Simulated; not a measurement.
Task: HfO2 in space group P2_1/c (No. 14; Hf on 4e, O on 4e, O on 4e) is relaxed with DFT-PBE with PAW potentials. What lattice parameters of the conventional cell result?

Result: a = 5.162 Å, b = 5.212 Å, c = 5.353 Å, β = 99.7°.

Task: Give the free coordinates with the occupied sites.

Result: In one choice of origin and axes:

```csv
atom,site,symmetry,x,y,z
Hf,4e,1,0.2757,0.0429,0.2084
O,4e,1,0.5508,0.2572,0.0234
O,4e,1,0.0671,0.3286,0.3485
```

Task: Is it a metal or does it have a gap at this level?

Result: A gap of 4.04 eV, indirect.

Measured, for comparison: gap (eV) 5.70 [temperature not stated; as given in Kamal Choudhary, Qin Zhang, Andrew C.E. Reid et al., Scientific Data (2018), arXiv:1804.01032] against 4.04. The calculation is for a static lattice.

The cell was relaxed with PBE under the symmetry of its start. The run is not spin-polarised. Scalar-relativistic: spin–orbit coupling is off unless named, which matters more the heavier the elements.

Potentials: the earlier of the program's two PAW sets.
